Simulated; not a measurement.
Chalcopyrite CuGaS2, treated with r²SCAN (plane waves, PAW).

Numerical settings: plane-wave cutoff 560 eV, 10×10×10 k mesh, Fermi–Dirac smearing 0.01 eV, no spin polarisation, scalar-relativistic PAW data made under PBE.

Cell (measured lattice):

```
CELL_PARAMETERS angstrom
     -2.67560     2.67560     5.23900
      2.67560    -2.67560     5.23900
      2.67560     2.67560    -5.23900
ATOMIC_POSITIONS crystal
  Ga 0.50000 0.50000 0.00000
  Ga 0.25000 0.75000 0.50000
  Cu 0.00000 0.00000 0.00000
  Cu 0.75000 0.25000 0.50000
  S  0.87500 0.87867 0.50367
  S  0.12133 0.62500 0.99633
  S  0.37500 0.37133 0.49633
  S  0.62867 0.12500 0.00367
```

Problem. What does this level give for the band gap?

Solution. 
* **band gap**: 1.13 eV (direct)

Measured, for comparison: band gap 2.5 eV (temperature not stated, no zero-point or thermal correction, direct or pseudo-direct at Γ; as tabulated in Ghosh et al. (2024), arXiv:2401.16805).

Note: cell and atoms aren't relaxed at this level (largest force component 0.25 eV/Å, pressure -0.9 GPa).

Spin–orbit coupling is not included.

Computed values are for the static lattice.

Computing time: very roughly 6 core-minutes.
